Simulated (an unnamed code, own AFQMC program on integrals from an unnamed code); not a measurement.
# SiH₃O (doublet): AFQMC on the coupled-cluster ladder at scale of all distances = 1.972, cc-pVDZ

How near does AFQMC come to the top of the ladder for SiH₃O (doublet)?

The runs use the unnamed code, Gaussian basis, and an in-house AFQMC program on its integrals; all values are calculated; cc-pVDZ, frozen cores.

Plan: PBE (unrestricted); r2SCAN (unrestricted); PBE0 (unrestricted); B3LYP (unrestricted); wB97M-V (unrestricted); B2PLYP (unrestricted); CCSD(T) on UHF; Phaseless AFQMC, CISD trial on UHF; CCSD(T) on ROHF; Phaseless AFQMC, CISD trial on ROHF.

## 1. What is computed

The geometry derives from a PBE0/def2-TZVP stationary point (not a proven minimum). All distances are scaled together.

5 atoms, charge 0, spin multiplicity 2.

Atoms are counted from 1 here; the program's logs count them from 0.

No contacts short enough for the rule that draws bonds.

## 2. PBE (unrestricted)

Contents of in.yaml:

```yaml
crystal:
  periodic: [false, false, false]
  atoms:
    - {symbol: Si, position_ang: [-0.170823, -0.063649, 1.142058]}
    - {symbol: O, position_ang: [0.174504, 0.196511, -2.087625]}
    - {symbol: H, position_ang: [1.266996, -2.421802, 2.185729]}
    - {symbol: H, position_ang: [0.958345, 2.403051, 2.257739]}
    - {symbol: H, position_ang: [-0.235463, -1.327024, -3.128432]}
basis:
  gaussian: {orbitals: cc-pVDZ}
magnetization: {spin_polarized: true, initial_magnetization: 1}
hamiltonian: {xc: {name: PBE}}
output: {orbitals: {seedname: orbitals}}
```

Launch:

```sh
$ dft run in.yaml --threads 1 --pin off --events-out ev --progress --plain --max-ram 1382MiB
```

Log:

```text
Functional definition: PBE
  name "PBE"
  cite "Perdew, Burke & Ernzerhof, Phys. Rev. Lett. 77, 3865 (1996) doi:10.1103/PhysRevLett.77.3865"
  parent pbe
  parameter kappa = 0.804
  parameter beta = 0.06672455060314922
  exchange = pbe_x(kappa = kappa, mu = beta*pi^2/3)
  correlation = pbe_c(beta = beta)
547 factors; their error is unknown
mean field evaluation 1: about -9932.5059 eV, gradient 5.7e1 eV
mean field evaluation 2: about -9567.3701 eV, gradient 9.8e1 eV
mean field evaluation 4: about -9863.6722 eV, gradient 9.8e1 eV
mean field evaluation 8: about -9951.9772 eV, gradient 1.3e1 eV
mean field evaluation 16: about -9953.4496 eV, gradient 3.3e-4 eV
mean field evaluation 32: about -9950.8255 eV, gradient 2.0e1 eV
mean field evaluation 64: about -9942.4509 eV, gradient 2.5e1 eV
mean field evaluation 96: about -9948.0429 eV, gradient 2.4e1 eV
mean field evaluation 128: about -9944.4524 eV, gradient 1.5e1 eV
mean field evaluation 160: about -9952.9553 eV, gradient 4.1e-1 eV
mean field evaluation 192: about -9953.0328 eV, gradient 7.6e-1 eV
mean field -9953.44959097 eV, -365.7825257776 hartree, gradient 4.3e-6 eV, S^2 2.149549; 12 other end points of the search recorded, 0 dependent functions left out
reference -9953.44963715 eV, -365.7825274748 hartree; 13, 12 occupied and 34, 35 virtual orbitals, 547 factors
Total energy: -9953.44963715 eV, -365.7825274748 hartree
```

It took 8.5 s on 1 thread of Arm Neoverse V2, shared host.

From the report: ⟨S²⟩ of the determinant 2.150 (pure doublet: 0.75). The determinant is far from a pure spin state, so its energy mixes those of several spin states (harmless only where they are near-degenerate, as at dissociation).

## 3. r2SCAN (unrestricted)

Changes to in.yaml since step 2:

```diff
@@ -11,3 +11,2 @@
 magnetization: {spin_polarized: true, initial_magnetization: 1}
-hamiltonian: {xc: {name: PBE}}
-output: {orbitals: {seedname: orbitals}}
+hamiltonian: {xc: {name: r2SCAN}}
```

Launched as before.

Log, cut to the lines that bear on the results:

```text
Functional definition: r2SCAN
  name "r2SCAN"
  cite "Furness, Kaplan, Ning, Perdew & Sun, J. Phys. Chem. Lett. 11, 8208 (2020) doi:10.1021/acs.jpclett.0c02405"
  cite "Furness, Kaplan, Ning, Perdew & Sun, J. Phys. Chem. Lett. 11, 9248 (2020) doi:10.1021/acs.jpclett.0c03077"
  parent r2scan
[...]
547 factors; their error is unknown
[...]
mean field -9957.82351590 eV, -365.9432645543 hartree, gradient 8.4e-6 eV, S^2 2.564042; 12 other end points of the search recorded, 0 dependent functions left out
reference -9957.82353028 eV, -365.9432650827 hartree; 13, 12 occupied and 34, 35 virtual orbitals, 547 factors
Total energy: -9957.82353028 eV, -365.9432650827 hartree
```

It took 15 s on 1 thread of Arm Neoverse V2, shared host.

From the report: ⟨S²⟩ of the determinant 2.564 (pure doublet: 0.75). The determinant is far from a pure spin state, so its energy mixes those of several spin states (harmless only where they are near-degenerate, as at dissociation).

## 4. PBE0 (unrestricted)

Changes to in.yaml since step 3:

```diff
@@ -11,2 +11,3 @@
 magnetization: {spin_polarized: true, initial_magnetization: 1}
-hamiltonian: {xc: {name: r2SCAN}}
+hamiltonian: {xc: {name: PBE0}}
+output: {orbitals: {seedname: orbitals}}
```

Same command.

Log, cut to the lines that bear on the results:

```text
Functional definition: PBE0
  name "PBE0"
  cite "Adamo & Barone, J. Chem. Phys. 110, 6158 (1999) doi:10.1063/1.478522"
  cite "Perdew, Burke & Ernzerhof, Phys. Rev. Lett. 77, 3865 (1996) doi:10.1103/PhysRevLett.77.3865"
  parent pbe
[...]
448 factors; integrals over basis functions are off by at most 1.2e-3 eV
[...]
mean field -9953.78441835 eV, -365.7948304568 hartree, gradient 5.3e-6 eV, S^2 2.762710; 12 other end points of the search recorded, 0 dependent functions left out
reference -9953.78445395 eV, -365.7948317653 hartree; 13, 12 occupied and 34, 35 virtual orbitals, 448 factors
Total energy: -9953.78445395 eV, -365.7948317653 hartree
```

It took 15 s on 1 thread of Arm Neoverse V2, shared host.

From the report: ⟨S²⟩ of the determinant 2.763 (pure doublet: 0.75). The determinant is far from a pure spin state, so its energy mixes those of several spin states (harmless only where they are near-degenerate, as at dissociation).

## 5. B3LYP (unrestricted)

Changes to in.yaml since step 4:

```diff
@@ -11,3 +11,2 @@
 magnetization: {spin_polarized: true, initial_magnetization: 1}
-hamiltonian: {xc: {name: PBE0}}
-output: {orbitals: {seedname: orbitals}}
+hamiltonian: {xc: {name: B3LYP}}
```

Launched as before.

Log, cut to the lines that bear on the results:

```text
Functional definition: B3LYP
  name "B3LYP"
  cite "Stephens, Devlin, Chabalowski & Frisch, J. Phys. Chem. 98, 11623 (1994) doi:10.1021/j100096a001"
  cite "Becke, Phys. Rev. A 38, 3098 (1988) doi:10.1103/PhysRevA.38.3098"
  cite "Lee, Yang & Parr, Phys. Rev. B 37, 785 (1988) doi:10.1103/PhysRevB.37.785"
  cite "Vosko, Wilk & Nusair, Can. J. Phys. 58, 1200 (1980) doi:10.1139/p80-159"
[...]
448 factors; integrals over basis functions are off by at most 1.2e-3 eV
[...]
mean field -9960.23791420 eV, -366.0319920551 hartree, gradient 2.2e-6 eV, S^2 2.456955; 12 other end points of the search recorded, 0 dependent functions left out
reference -9960.23821527 eV, -366.0320031191 hartree; 13, 12 occupied and 34, 35 virtual orbitals, 448 factors
Total energy: -9960.23821527 eV, -366.0320031191 hartree
```

Run time: 11 s. Hardware: 1 thread of Arm Neoverse V2, shared host.

From the report: ⟨S²⟩ of the determinant 2.457 (pure doublet: 0.75). The determinant is far from a pure spin state, so its energy mixes those of several spin states (harmless only where they are near-degenerate, as at dissociation).

## 6. wB97M-V (unrestricted)

Changes to in.yaml since step 5:

```diff
@@ -11,2 +11,3 @@
 magnetization: {spin_polarized: true, initial_magnetization: 1}
-hamiltonian: {xc: {name: B3LYP}}
+hamiltonian: {xc: {name: wB97M-V}}
+output: {orbitals: {seedname: orbitals}}
```

Launched as before.

Log, cut to the lines that bear on the results:

```text
Functional definition: wB97M-V
  name "wB97M-V"
  cite "Mardirossian & Head-Gordon, J. Chem. Phys. 144, 214110 (2016) doi:10.1063/1.4952647"
  cite "Becke, J. Chem. Phys. 107, 8554 (1997) doi:10.1063/1.475007"
  cite "Vydrov & Van Voorhis, J. Chem. Phys. 133, 244103 (2010) doi:10.1063/1.3521275"
  # Of w^i u^j: cxij and so on, Table III.
[...]
  gx(w, u) = 1 - cx + cx01*u + cx10*w
  gss(w, u) = css00 + css04*u^4 + css10*w + css20*w^2 + css43*w^4*u^3
  gos(w, u) = cos00 + cos10*w + (cos20 + cos21*u)*w^2 + (cos60 + cos61*u)*w^6
[...]
      + integral(e_c_pw_mod_opposite_spin*gos(b97_w_opposite, b97_u_opposite)) + vv10(b, c)
448 factors; integrals over basis functions are off by at most 1.2e-3 eV
148 factors; integrals over basis functions are off by at most 3.6e-5 eV
[...]
mean field -9957.44714502 eV, -365.9294331794 hartree, gradient 9.9e-6 eV, S^2 2.708445; 9 other end points of the search recorded, 0 dependent functions left out
reference -9957.44718714 eV, -365.9294347272 hartree; 13, 12 occupied and 34, 35 virtual orbitals, 448 factors
Total energy: -9957.44718714 eV, -365.9294347272 hartree
```

Wall time 31 s (1 thread of Arm Neoverse V2, shared host).

From the report: ⟨S²⟩ of the determinant 2.708 (pure doublet: 0.75). The determinant is far from a pure spin state, so its energy mixes those of several spin states (harmless only where they are near-degenerate, as at dissociation).

## 7. B2PLYP (unrestricted)

Changes to in.yaml since step 6:

```diff
@@ -11,3 +11,3 @@
 magnetization: {spin_polarized: true, initial_magnetization: 1}
-hamiltonian: {xc: {name: wB97M-V}}
-output: {orbitals: {seedname: orbitals}}
+hamiltonian: {xc: {name: B2PLYP}}
+correlation: {electrons: outside_noble_gas}
```

Launched as before.

Log, cut to the lines that bear on the results:

```text
Functional definition: B2PLYP
  name "B2PLYP"
  cite "Grimme, J. Chem. Phys. 124, 034108 (2006) doi:10.1063/1.2148954"
  cite "Becke, Phys. Rev. A 38, 3098 (1988) doi:10.1103/PhysRevA.38.3098"
  cite "Lee, Yang & Parr, Phys. Rev. B 37, 785 (1988) doi:10.1103/PhysRevB.37.785"
[...]
448 factors; integrals over basis functions are off by at most 1.2e-3 eV
[...]
mean field -9952.48777219 eV, -365.7471795896 hartree, gradient 2.5e-6 eV, S^2 3.076613; 12 other end points of the search recorded, 0 dependent functions left out
6 core orbitals not correlated: weight in the atoms' cores, before any rotation towards them, 1.000 or more for the frozen orbitals, at most 0.000 for the correlated occupied ones
reference -9952.48796413 eV, -365.7471866431 hartree; 7, 6 occupied and 34, 35 virtual orbitals, 448 factors
second order -5.67002368 eV of doubles, -0.00000000 eV of singles
Total energy: -9954.01887052 eV, -365.8034464154 hartree
```

It took 15 s on 1 thread of Arm Neoverse V2, shared host.

From the report: ⟨S²⟩ of the determinant 3.077 (pure doublet: 0.75). The determinant is far from a pure spin state, so its energy mixes those of several spin states (harmless only where they are near-degenerate, as at dissociation).

## 8. CCSD(T) on UHF

Changes to in.yaml since step 7:

```diff
@@ -11,3 +11,2 @@
 magnetization: {spin_polarized: true, initial_magnetization: 1}
-hamiltonian: {xc: {name: B2PLYP}}
-correlation: {electrons: outside_noble_gas}
+correlation: {method: ccsd_t, electrons: outside_noble_gas, hamiltonian_folder: ham}
```

The command is unchanged.

Log, cut to the lines that bear on the results:

```text
Functional definition: HF
  name "HF"
  cite "Fock, Z. Phys. 61, 126 (1930) doi:10.1007/BF01340294"
  parent pbe
[...]
448 factors; integrals over basis functions are off by at most 1.2e-3 eV
[...]
mean field -9936.26387662 eV, -365.1509624244 hartree, gradient 3.0e-6 eV, S^2 3.443046; 29 other end points of the search recorded, 0 dependent functions left out
determinant -9936.26387662 eV, -365.1509624244 hartree, with singles and doubles -9941.72062911 eV, -365.3514943794 hartree
determinant -9936.24768056 eV, -365.1503672301 hartree, with singles and doubles -9941.70013610 eV, -365.3507412751 hartree
determinant -9936.16098423 eV, -365.1471811987 hartree, with singles and doubles -9941.63035742 eV, -365.3481769562 hartree
determinant -9936.14204995 eV, -365.1464853769 hartree, with singles and doubles -9941.56850739 eV, -365.3459040093 hartree
[...]
determinant -9934.71378178 eV, -365.0939974897 hartree, with singles and doubles -9941.61647680 eV, -365.3476668527 hartree
determinant -9934.67190616 eV, -365.0924585888 hartree, with singles and doubles -9941.60162209 eV, -365.3471209520 hartree
6 core orbitals not correlated: weight in the atoms' cores, before any rotation towards them, 1.000 or more for the frozen orbitals, at most 0.000 for the correlated occupied ones
reference -9936.26387662 eV, -365.1509624244 hartree; 7, 6 occupied and 34, 35 virtual orbitals, 448 factors
second order -4.28218247 eV of doubles, -0.00000000 eV of singles
cycle   1  -5.64224844 eV  change    1.1e-7 eV  update   7.3e-6
[...]
cycle   5  -5.64223044 eV  change    3.1e-6 eV  update   3.7e-6
perturbative correction -0.19923996 eV, -0.0073219334 hartree
WARN: the results are in doubt because among natural orbitals full CI differs from the method by -0.083 eV
Total energy: -9942.10534702 eV, -365.3656325020 hartree
In doubt: among natural orbitals full CI differs from the method by -0.083 eV
```

Wall time 60 s (1 thread of Arm Neoverse V2, shared host).

From the report: ⟨S²⟩ of the determinant 3.443 (pure doublet: 0.75); correlation -5.8415 eV; T1 0.061; largest double amplitude 0.16. The determinant is far from a pure spin state, so its energy mixes those of several spin states (harmless only where they are near-degenerate, as at dissociation). Mind the lines of doubt at the end of the log.

This run also writes the integrals to the folder ham.

(Continued in part 2 of 2.)
